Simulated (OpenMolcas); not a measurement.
**H2CO (formaldehyde) at revPBE/def2-TZVP**

Wanted: a single-point energy of H2CO (formaldehyde). 

The results are computed with OpenMolcas 26.06.

9 further runs of the same task are left out: 9 set aside as unsound or not needed.

**Measured values to compare with.**

From NIST CCCBDB, for the gas: dipole moment 2.33 D.

The results are compared with them further down.

## (1) The molecule

H2CO has 4 atoms, charge 0, and is taken as a singlet. As SMILES, `C=O`. The coordinates come from a PBE0-D4/def2-TZVP relaxation.

Bond lengths: C1–O2 1.195 Å, C1–H3 1.109 Å, C1–H4 1.109 Å. Angles: O2–C1–H3 122.0°, O2–C1–H4 122.0°, H3–C1–H4 116.0°.

## (2) A single-point energy at revPBE/def2-TZVP

Input file job.input:

```
>>> EXPORT MOLCAS_PRINT=2

&GATEWAY
  BasLib=$CurrDir
  Coord
  4
  angstrom
  C       -0.002800      -0.002200      -0.003300
  O        0.692000       0.544400       0.801300
  H       -0.544800       0.559700      -0.790500
  H       -0.144300      -1.101900      -0.007500
  Basis=def2-TZVP
  Group=NoSym

&SEWARD

&SCF
  KSDFT=revPBE
  Thresholds=1e-07 0.0001 0.0001 0.001
  PrOrbitals=1 1
```

The basis set def2-TZVP is read from a file made from the Basis Set Exchange's data (not shown).

Started as:

```bash
$ export MOLCAS_MEM=1860
$ pymolcas job.input > job.log
```

Standard output:

```text
--- Start Module: gateway ---
[...]
--- Stop Module: gateway /rc=_RC_ALL_IS_WELL_ ---
--- Start Module: seward ---
[...]
      Basis functions           74
--- Stop Module: seward /rc=_RC_ALL_IS_WELL_ ---
[...]
--- Start Module: scf ---
[...]
       Convergence after  12 Iterations
[...]
::    Total KS-DFT energy                            -114.5192573921
[...]
      Total spin, S                                     0.0000000000
[...]
      Total electronic charge=   16.000000
      Total            charge=   -0.000000
[...]
      Dipole Moment (debye):
      Origin of the operator (angstrom)=    0.3446    0.2711    0.3990
                   X= -1.2189E+00               Y= -9.5874E-01               Z= -1.4115E+00           Total=  2.0969E+00
      Quadrupole Moment (debye*angstrom):
[...]
--- Stop Module: scf /rc=_RC_ALL_IS_WELL_ ---
[...]
```

It took 5.1 s on 1 thread of Arm Neoverse V2, shared host; peak memory 0.43 GiB.

## (3) Results

At revPBE/def2-TZVP:

```
     quantity          value
 total energy  -114.51926 Eh
dipole moment         2.10 D
  HOMO energy       -6.14 eV
  LUMO energy       -2.41 eV
HOMO–LUMO gap        3.73 eV
```

**Reading.** Mulliken charges run from -0.20 on O2 to +0.08 on H3. The measured dipole moment is 2.33 D (NIST CCCBDB); the computed value is 0.23 D (10 %) too low.
